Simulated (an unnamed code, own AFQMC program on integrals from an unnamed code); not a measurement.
**SiH₃+ (triplet): AFQMC on the coupled-cluster ladder, cc-pVDZ**

Aim: compute SiH₃+ (triplet) with auxiliary-field quantum Monte Carlo on the same integrals as coupled cluster, and set the energies side by side.

Program: unnamed code, Gaussian basis, and an in-house AFQMC program on its integrals; all values are calculated. Level of theory: cc-pVDZ, frozen cores. These are calculated values, not measurements.

Plan: Full CI; PBE (unrestricted); r2SCAN (unrestricted); PBE0 (unrestricted); B3LYP (unrestricted); wB97M-V (unrestricted); B2PLYP (unrestricted); CCSD(T) on UHF; Full CI; Full CI (quintet); CCSDT(Q) on UHF; CCSD(T) on UHF; CCSD(T) on UHF; Phaseless AFQMC, CISD trial on UHF; Phaseless AFQMC, single-determinant trial on UHF; Free-projection AFQMC, CISD trial on UHF; Phaseless AFQMC, CISD trial on UHF; Phaseless AFQMC, CISD trial on UHF.

### Step 1. What is computed

The geometry is a PBE0/def2-TZVP stationary point (not a proven minimum).

4 atoms, charge 1, spin multiplicity 3.

Atoms are counted from 1 here; the program's logs count them from 0.

Bond lengths: Si1–H2 1.492 Å, Si1–H3 1.694 Å, Si1–H4 1.694 Å. Angles: H2–Si1–H3 105.3°, H2–Si1–H4 105.3°, H3–Si1–H4 30.1°.

### Step 2. Full CI

in.yaml

```yaml
crystal:
  periodic: [false, false, false]
  atoms:
    - {symbol: Si, position_ang: [0.000000, 0.067650, -0.078712]}
    - {symbol: H, position_ang: [0.000000, -1.225497, -0.823444]}
    - {symbol: H, position_ang: [0.439321, -0.329762, 1.508342]}
    - {symbol: H, position_ang: [-0.439321, -0.329762, 1.508342]}
basis:
  gaussian: {orbitals: cc-pVDZ}
total_charge: 1
magnetization: {spin_polarized: false, initial_magnetization: 2}
correlation: {method: fci, electrons: outside_noble_gas}
```

Command:

```
> dft run in.yaml --threads 1 --pin off --events-out ev --progress --plain --max-ram 1843MiB
```

Output:

```text
Functional definition: HF
  name "HF"
  cite "Fock, Z. Phys. 61, 126 (1930) doi:10.1007/BF01340294"
  parent pbe
  exchange = exact_x
  correlation = 0
621 factors; integrals over basis functions are off by at most 1.6e-7 eV
mean field evaluation 1: about -7897.1708 eV, gradient 8.3e0 eV
mean field evaluation 2: about -7897.1736 eV, gradient 8.3e0 eV
mean field evaluation 4: about -7897.9338 eV, gradient 7.1e-1 eV
mean field evaluation 8: about -7897.9452 eV, gradient 1.6e-3 eV
mean field -7897.94524182 eV, -290.2441342174 hartree, gradient 1.9e-6 eV, S^2 2.000000; 0 other end points of the search recorded, 0 dependent functions left out
mean field evaluation 16: about -7897.9889 eV, gradient 3.4e-1 eV
5 core orbitals not correlated: weight in the atoms' cores, before any rotation towards them, 1.000 or more for the frozen orbitals, at most 0.000 for the correlated occupied ones
reference -7897.94524182 eV, -290.2441342174 hartree; 4, 2 occupied and 24, 26 virtual orbitals, 621 factors
state -7900.78631762 eV, -290.3485418272 hartree
Total energy: -7900.78631762 eV, -290.3485418272 hartree
```

Run time: 27 s. Hardware: 1 thread of Arm Neoverse V2, shared host; peak memory 0.59 GiB.

From the report: 5,365,800 determinants, symmetry A''.

### Step 3. PBE (unrestricted)

Changes to in.yaml since step 2:

```diff
@@ -10,3 +10,4 @@
 total_charge: 1
-magnetization: {spin_polarized: false, initial_magnetization: 2}
-correlation: {method: fci, electrons: outside_noble_gas}
+magnetization: {spin_polarized: true, initial_magnetization: 2}
+hamiltonian: {xc: {name: PBE}}
+output: {orbitals: {seedname: orbitals}}
```

Launched as before.

Output:

```text
Functional definition: PBE
  name "PBE"
  cite "Perdew, Burke & Ernzerhof, Phys. Rev. Lett. 77, 3865 (1996) doi:10.1103/PhysRevLett.77.3865"
  parent pbe
  parameter kappa = 0.804
  parameter beta = 0.06672455060314922
  exchange = pbe_x(kappa = kappa, mu = beta*pi^2/3)
  correlation = pbe_c(beta = beta)
412 factors; their error is unknown
mean field evaluation 1: about -7908.4013 eV, gradient 1.0e1 eV
mean field evaluation 2: about -7908.8085 eV, gradient 7.3e0 eV
mean field evaluation 4: about -7909.3771 eV, gradient 2.6e-1 eV
mean field evaluation 8: about -7909.3683 eV, gradient 1.1e-2 eV
mean field -7909.36831927 eV, -290.6639245706 hartree, gradient 2.9e-5 eV, S^2 2.001839; 0 other end points of the search recorded, 0 dependent functions left out
reference -7909.36834753 eV, -290.6639256094 hartree; 9, 7 occupied and 24, 26 virtual orbitals, 412 factors
Total energy: -7909.36834753 eV, -290.6639256094 hartree
```

Run time: 0.51 s. Hardware: 1 thread of Arm Neoverse V2, shared host.

From the report: ⟨S²⟩ of the determinant 2.002 (pure triplet: 2.00).

### Step 4. r2SCAN (unrestricted)

Changes to in.yaml since step 3:

```diff
@@ -11,3 +11,2 @@
 magnetization: {spin_polarized: true, initial_magnetization: 2}
-hamiltonian: {xc: {name: PBE}}
-output: {orbitals: {seedname: orbitals}}
+hamiltonian: {xc: {name: r2SCAN}}
```

The command is unchanged.

Output:

```text
Functional definition: r2SCAN
  name "r2SCAN"
  cite "Furness, Kaplan, Ning, Perdew & Sun, J. Phys. Chem. Lett. 11, 8208 (2020) doi:10.1021/acs.jpclett.0c02405"
  cite "Furness, Kaplan, Ning, Perdew & Sun, J. Phys. Chem. Lett. 11, 9248 (2020) doi:10.1021/acs.jpclett.0c03077"
  parent r2scan
  parameter k0 = 0.174
  parameter k1 = 0.065
  parameter a1 = 4.9479
  exchange = r2scan_x(k0 = k0, k1 = k1, a1 = a1)
  correlation = r2scan_c
412 factors; their error is unknown
mean field evaluation 1: about -7912.1402 eV, gradient 8.6e0 eV
mean field evaluation 2: about -7912.6005 eV, gradient 5.2e0 eV
mean field evaluation 4: about -7912.8845 eV, gradient 2.0e-1 eV
mean field evaluation 8: about -7912.8752 eV, gradient 2.4e-3 eV
mean field evaluation 16: about -7912.8752 eV, gradient 1.8e-5 eV
mean field -7912.87521946 eV, -290.7928007756 hartree, gradient 1.8e-5 eV, S^2 2.003598; 0 other end points of the search recorded, 0 dependent functions left out
reference -7912.87522911 eV, -290.7928011305 hartree; 9, 7 occupied and 24, 26 virtual orbitals, 412 factors
Total energy: -7912.87522911 eV, -290.7928011305 hartree
```

It took 1.3 s on 1 thread of Arm Neoverse V2, shared host.

From the report: ⟨S²⟩ of the determinant 2.004 (pure triplet: 2.00).

### Step 5. PBE0 (unrestricted)

Changes to in.yaml since step 4:

```diff
@@ -11,2 +11,3 @@
 magnetization: {spin_polarized: true, initial_magnetization: 2}
-hamiltonian: {xc: {name: r2SCAN}}
+hamiltonian: {xc: {name: PBE0}}
+output: {orbitals: {seedname: orbitals}}
```

Same command.

Output:

```text
Functional definition: PBE0
  name "PBE0"
  cite "Adamo & Barone, J. Chem. Phys. 110, 6158 (1999) doi:10.1063/1.478522"
  cite "Perdew, Burke & Ernzerhof, Phys. Rev. Lett. 77, 3865 (1996) doi:10.1103/PhysRevLett.77.3865"
  parent pbe
  parameter a = 0.25
  parameter kappa = 0.804
  parameter beta = 0.06672455060314922
  exchange = (1 - a)*pbe_x(kappa = kappa, mu = beta*pi^2/3) + a*exact_x
  correlation = pbe_c(beta = beta)
315 factors; integrals over basis functions are off by at most 1.2e-3 eV
mean field evaluation 1: about -7909.6496 eV, gradient 7.2e0 eV
mean field evaluation 2: about -7910.0913 eV, gradient 3.1e0 eV
mean field evaluation 4: about -7910.1882 eV, gradient 1.7e-1 eV
mean field evaluation 8: about -7910.1872 eV, gradient 2.7e-3 eV
mean field -7910.18718926 eV, -290.6940174879 hartree, gradient 4.7e-5 eV, S^2 2.002496; 0 other end points of the search recorded, 0 dependent functions left out
reference -7910.18721044 eV, -290.6940182662 hartree; 9, 7 occupied and 24, 26 virtual orbitals, 315 factors
Total energy: -7910.18721044 eV, -290.6940182662 hartree
```

Wall time 0.57 s (1 thread of Arm Neoverse V2, shared host).

From the report: ⟨S²⟩ of the determinant 2.002 (pure triplet: 2.00).

### Step 6. B3LYP (unrestricted)

Changes to in.yaml since step 5:

```diff
@@ -11,3 +11,2 @@
 magnetization: {spin_polarized: true, initial_magnetization: 2}
-hamiltonian: {xc: {name: PBE0}}
-output: {orbitals: {seedname: orbitals}}
+hamiltonian: {xc: {name: B3LYP}}
```

The command is unchanged.

Output, cut to the lines that bear on the results:

```text
Functional definition: B3LYP
  name "B3LYP"
  cite "Stephens, Devlin, Chabalowski & Frisch, J. Phys. Chem. 98, 11623 (1994) doi:10.1021/j100096a001"
  cite "Becke, Phys. Rev. A 38, 3098 (1988) doi:10.1103/PhysRevA.38.3098"
  cite "Lee, Yang & Parr, Phys. Rev. B 37, 785 (1988) doi:10.1103/PhysRevB.37.785"
  cite "Vosko, Wilk & Nusair, Can. J. Phys. 58, 1200 (1980) doi:10.1139/p80-159"
[...]
315 factors; integrals over basis functions are off by at most 1.2e-3 eV
[...]
mean field -7914.14194934 eV, -290.8393522401 hartree, gradient 4.5e-5 eV, S^2 2.002261; 0 other end points of the search recorded, 0 dependent functions left out
reference -7914.14212189 eV, -290.8393585813 hartree; 9, 7 occupied and 24, 26 virtual orbitals, 315 factors
Total energy: -7914.14212189 eV, -290.8393585813 hartree
```

Run time: 0.57 s. Hardware: 1 thread of Arm Neoverse V2, shared host.

From the report: ⟨S²⟩ of the determinant 2.002 (pure triplet: 2.00).

### Step 7. wB97M-V (unrestricted)

Changes to in.yaml since step 6:

```diff
@@ -11,2 +11,3 @@
 magnetization: {spin_polarized: true, initial_magnetization: 2}
-hamiltonian: {xc: {name: B3LYP}}
+hamiltonian: {xc: {name: wB97M-V}}
+output: {orbitals: {seedname: orbitals}}
```

Same command.

Output, cut to the lines that bear on the results:

```text
Functional definition: wB97M-V
  name "wB97M-V"
  cite "Mardirossian & Head-Gordon, J. Chem. Phys. 144, 214110 (2016) doi:10.1063/1.4952647"
  cite "Becke, J. Chem. Phys. 107, 8554 (1997) doi:10.1063/1.475007"
  cite "Vydrov & Van Voorhis, J. Chem. Phys. 133, 244103 (2010) doi:10.1063/1.3521275"
  # Of w^i u^j: cxij and so on, Table III.
[...]
  gx(w, u) = 1 - cx + cx01*u + cx10*w
  gss(w, u) = css00 + css04*u^4 + css10*w + css20*w^2 + css43*w^4*u^3
  gos(w, u) = cos00 + cos10*w + (cos20 + cos21*u)*w^2 + (cos60 + cos61*u)*w^6
[...]
      + integral(e_c_pw_mod_opposite_spin*gos(b97_w_opposite, b97_u_opposite)) + vv10(b, c)
315 factors; integrals over basis functions are off by at most 1.2e-3 eV
123 factors; integrals over basis functions are off by at most 1.2e-5 eV
[...]
mean field -7912.47616691 eV, -290.7781358650 hartree, gradient 6.3e-5 eV, S^2 2.001473; 0 other end points of the search recorded, 0 dependent functions left out
reference -7912.47619706 eV, -290.7781369731 hartree; 9, 7 occupied and 24, 26 virtual orbitals, 315 factors
Total energy: -7912.47619706 eV, -290.7781369731 hartree
```

Run time: 2.3 s. Hardware: 1 thread of Arm Neoverse V2, shared host.

From the report: ⟨S²⟩ of the determinant 2.001 (pure triplet: 2.00).

### Step 8. B2PLYP (unrestricted)

Changes to in.yaml since step 7:

```diff
@@ -11,3 +11,3 @@
 magnetization: {spin_polarized: true, initial_magnetization: 2}
-hamiltonian: {xc: {name: wB97M-V}}
-output: {orbitals: {seedname: orbitals}}
+hamiltonian: {xc: {name: B2PLYP}}
+correlation: {electrons: outside_noble_gas}
```

Same command.

Output, cut to the lines that bear on the results:

```text
Functional definition: B2PLYP
  name "B2PLYP"
  cite "Grimme, J. Chem. Phys. 124, 034108 (2006) doi:10.1063/1.2148954"
  cite "Becke, Phys. Rev. A 38, 3098 (1988) doi:10.1103/PhysRevA.38.3098"
  cite "Lee, Yang & Parr, Phys. Rev. B 37, 785 (1988) doi:10.1103/PhysRevB.37.785"
[...]
315 factors; integrals over basis functions are off by at most 1.2e-3 eV
[...]
mean field -7909.22903399 eV, -290.6588059313 hartree, gradient 2.2e-6 eV, S^2 2.003918; 0 other end points of the search recorded, 0 dependent functions left out
5 core orbitals not correlated: weight in the atoms' cores, before any rotation towards them, 1.000 or more for the frozen orbitals, at most 0.000 for the correlated occupied ones
reference -7909.22914383 eV, -290.6588099676 hartree; 4, 2 occupied and 24, 26 virtual orbitals, 315 factors
second order -2.64452204 eV of doubles, -0.00000000 eV of singles
Total energy: -7909.94316478 eV, -290.6850497535 hartree
```

Run time: 0.72 s. Hardware: 1 thread of Arm Neoverse V2, shared host.

From the report: ⟨S²⟩ of the determinant 2.004 (pure triplet: 2.00).

### Step 9. CCSD(T) on UHF

Changes to in.yaml since step 8:

```diff
@@ -11,3 +11,2 @@
 magnetization: {spin_polarized: true, initial_magnetization: 2}
-hamiltonian: {xc: {name: B2PLYP}}
-correlation: {electrons: outside_noble_gas}
+correlation: {method: ccsd_t, electrons: outside_noble_gas, hamiltonian_folder: ham}
```

Launched as before.

Output, cut to the lines that bear on the results:

```text
Functional definition: HF
  name "HF"
  cite "Fock, Z. Phys. 61, 126 (1930) doi:10.1007/BF01340294"
  parent pbe
[...]
315 factors; integrals over basis functions are off by at most 1.2e-3 eV
[...]
mean field -7897.99341313 eV, -290.2459044804 hartree, gradient 3.6e-6 eV, S^2 2.005420; 0 other end points of the search recorded, 0 dependent functions left out
5 core orbitals not correlated: weight in the atoms' cores, before any rotation towards them, 1.000 or more for the frozen orbitals, at most 0.000 for the correlated occupied ones
reference -7897.99341313 eV, -290.2459044804 hartree; 4, 2 occupied and 24, 26 virtual orbitals, 315 factors
second order -2.07377965 eV of doubles, -0.00000000 eV of singles
cycle   1  -2.52111834 eV  change   -4.5e-1 eV  update   5.3e-2
[...]
cycle  11  -2.71859027 eV  change   -9.6e-7 eV  update   1.7e-6
perturbative correction -0.05513838 eV, -0.0020262980 hartree
Total energy: -7900.76714179 eV, -290.3478371283 hartree
```

It took 0.39 s on 1 thread of Arm Neoverse V2, shared host.

From the report: ⟨S²⟩ of the determinant 2.005 (pure triplet: 2.00); correlation -2.7737 eV; T1 0.017; largest double amplitude 0.04.

This run also writes the integrals to the folder ham.

### Step 10. Full CI

in.yaml

```yaml
hamiltonian:
  integrals:
    folder: ../ham
correlation: {method: fci}
```

Same command.

Output:

```text
Functional definition: HF
  name "HF"
  cite "Fock, Z. Phys. 61, 126 (1930) doi:10.1007/BF01340294"
  parent pbe
  exchange = exact_x
  correlation = 0
reference -7897.99341313 eV, -290.2459044804 hartree; 4, 2 occupied and 24, 26 virtual orbitals, 315 factors
state -7900.78673609 eV, -290.3485572058 hartree
Total energy: -7900.78673609 eV, -290.3485572058 hartree
```

It took 2.1 min on 1 thread of Arm Neoverse V2, shared host; peak memory 0.54 GiB.

From the report: 3,871,260 determinants.

### Step 11. Full CI (quintet)

in.yaml

```yaml
crystal:
  periodic: [false, false, false]
  atoms:
    - {symbol: Si, position_ang: [0.000000, 0.067650, -0.078712]}
    - {symbol: H, position_ang: [0.000000, -1.225497, -0.823444]}
    - {symbol: H, position_ang: [0.439321, -0.329762, 1.508342]}
    - {symbol: H, position_ang: [-0.439321, -0.329762, 1.508342]}
basis:
  gaussian: {orbitals: cc-pVDZ}
total_charge: 1
magnetization: {spin_polarized: false, initial_magnetization: 4}
correlation: {method: fci, electrons: outside_noble_gas}
```

Same command.

Output:

```text
Functional definition: HF
  name "HF"
  cite "Fock, Z. Phys. 61, 126 (1930) doi:10.1007/BF01340294"
  parent pbe
  exchange = exact_x
  correlation = 0
624 factors; integrals over basis functions are off by at most 1.7e-7 eV
mean field evaluation 1: about -7888.6291 eV, gradient 8.7e0 eV
mean field evaluation 2: about -7888.6337 eV, gradient 8.7e0 eV
mean field evaluation 4: about -7889.9354 eV, gradient 1.9e0 eV
mean field evaluation 8: about -7890.0445 eV, gradient 1.6e-3 eV
mean field evaluation 16: about -7890.0379 eV, gradient 3.8e-1 eV
mean field -7890.04451247 eV, -289.9537877690 hartree, gradient 7.1e-6 eV, S^2 6.000000; 3 other end points of the search recorded, 0 dependent functions left out
mean field evaluation 32: about -7888.8290 eV, gradient 8.0e0 eV
5 core orbitals not correlated: weight in the atoms' cores, before any rotation towards them, 1.000 or more for the frozen orbitals, at most 0.000 for the correlated occupied ones
reference -7890.04451247 eV, -289.9537877690 hartree; 5, 1 occupied and 23, 27 virtual orbitals, 624 factors
state -7892.19727670 eV, -290.0329003954 hartree
Total energy: -7892.19727670 eV, -290.0329003954 hartree
```

Run time: 44 s. Hardware: 1 thread of Arm Neoverse V2, shared host; peak memory 0.3 GiB.

From the report: 1,376,496 determinants, symmetry A''.

### Step 12. CCSDT(Q) on UHF

Changes to in.yaml since step 11:

```diff
@@ -10,3 +10,3 @@
 total_charge: 1
-magnetization: {spin_polarized: false, initial_magnetization: 4}
-correlation: {method: fci, electrons: outside_noble_gas}
+magnetization: {spin_polarized: true, initial_magnetization: 2}
+correlation: {method: ccsdt_q, electrons: outside_noble_gas}
```

Launched as before.

Output, cut to the lines that bear on the results:

```text
Functional definition: HF
  name "HF"
  cite "Fock, Z. Phys. 61, 126 (1930) doi:10.1007/BF01340294"
  parent pbe
[...]
621 factors; integrals over basis functions are off by at most 1.6e-7 eV
[...]
mean field -7897.99344389 eV, -290.2459056108 hartree, gradient 3.4e-6 eV, S^2 2.005420; 0 other end points of the search recorded, 0 dependent functions left out
5 core orbitals not correlated: weight in the atoms' cores, before any rotation towards them, 1.000 or more for the frozen orbitals, at most 0.000 for the correlated occupied ones
reference -7897.99344389 eV, -290.2459056108 hartree; 4, 2 occupied and 24, 26 virtual orbitals, 621 factors
second order -2.07379534 eV of doubles, -0.00000000 eV of singles
cycle   1  -2.52110765 eV  change   -4.5e-1 eV  update   5.6e-2
[...]
cycle  14  -2.79196123 eV  change    7.1e-7 eV  update   3.6e-7
perturbative correction -0.00113960 eV, -0.0000418796 hartree
Total energy: -7900.78654473 eV, -290.3485501732 hartree
```

Run time: 2.6 s. Hardware: 1 thread of Arm Neoverse V2, shared host.

From the report: ⟨S²⟩ of the determinant 2.005 (pure triplet: 2.00); correlation -2.7931 eV; T1 0.018; largest double amplitude 0.05.

### Step 13. CCSD(T) on UHF

Changes to in.yaml since step 12:

```diff
@@ -8,5 +8,5 @@
 basis:
-  gaussian: {orbitals: cc-pVDZ}
+  gaussian: {orbitals: def2-TZVPP}
 total_charge: 1
 magnetization: {spin_polarized: true, initial_magnetization: 2}
-correlation: {method: ccsdt_q, electrons: outside_noble_gas}
+correlation: {method: ccsd_t, electrons: outside_noble_gas}
```

Launched as before.

Output, cut to the lines that bear on the results:

```text
Functional definition: HF
  name "HF"
  cite "Fock, Z. Phys. 61, 126 (1930) doi:10.1007/BF01340294"
  parent pbe
[...]
469 factors; integrals over basis functions are off by at most 9.0e-4 eV
[...]
mean field -7898.28443653 eV, -290.2565993930 hartree, gradient 8.0e-6 eV, S^2 2.006746; 0 other end points of the search recorded, 0 dependent functions left out
5 core orbitals not correlated: weight in the atoms' cores, before any rotation towards them, 1.000 or more for the frozen orbitals, at most 0.000 for the correlated occupied ones
reference -7898.28443653 eV, -290.2565993930 hartree; 4, 2 occupied and 75, 77 virtual orbitals, 469 factors
second order -2.52287143 eV of doubles, -0.00000000 eV of singles
cycle   1  -2.94800140 eV  change   -4.3e-1 eV  update   5.4e-2
[...]
cycle  11  -3.14917228 eV  change    7.8e-8 eV  update   2.4e-6
perturbative correction -0.08407263 eV, -0.0030896122 hartree
Total energy: -7901.51768144 eV, -290.3754189520 hartree
```

Wall time 1.9 s (1 thread of Arm Neoverse V2, shared host); peak memory 0.27 GiB.

From the report: ⟨S²⟩ of the determinant 2.007 (pure triplet: 2.00); correlation -3.2332 eV; T1 0.019; largest double amplitude 0.04.

### Step 14. CCSD(T) on UHF

Changes to in.yaml since step 13:

```diff
@@ -8,3 +8,3 @@
 basis:
-  gaussian: {orbitals: def2-TZVPP}
+  gaussian: {orbitals: "def2-QZVPP.json"}
 total_charge: 1
```

Launched as before.

Output, cut to the lines that bear on the results:

```text
Functional definition: HF
  name "HF"
  cite "Fock, Z. Phys. 61, 126 (1930) doi:10.1007/BF01340294"
  parent pbe
[...]
922 factors; integrals over basis functions are off by at most 1.0e-3 eV
[...]
mean field -7898.53509474 eV, -290.2658109125 hartree, gradient 9.6e-6 eV, S^2 2.006876; 0 other end points of the search recorded, 0 dependent functions left out
5 core orbitals not correlated: weight in the atoms' cores, before any rotation towards them, 1.000 or more for the frozen orbitals, at most 0.000 for the correlated occupied ones
reference -7898.53509474 eV, -290.2658109125 hartree; 4, 2 occupied and 151, 153 virtual orbitals, 922 factors
second order -2.68248297 eV of doubles, -0.00000000 eV of singles
cycle   1  -3.07078628 eV  change   -3.9e-1 eV  update   5.3e-2
[...]
cycle  11  -3.27261047 eV  change    1.7e-6 eV  update   3.0e-6
perturbative correction -0.09334116 eV, -0.0034302245 hartree
Total energy: -7901.90104638 eV, -290.3895073536 hartree
```

It took 3.2 min on 1 thread of Arm Neoverse V2, shared host; peak memory 0.85 GiB.

From the report: ⟨S²⟩ of the determinant 2.007 (pure triplet: 2.00); correlation -3.3660 eV; T1 0.019; largest double amplitude 0.04.

[end of part 1 of 2]
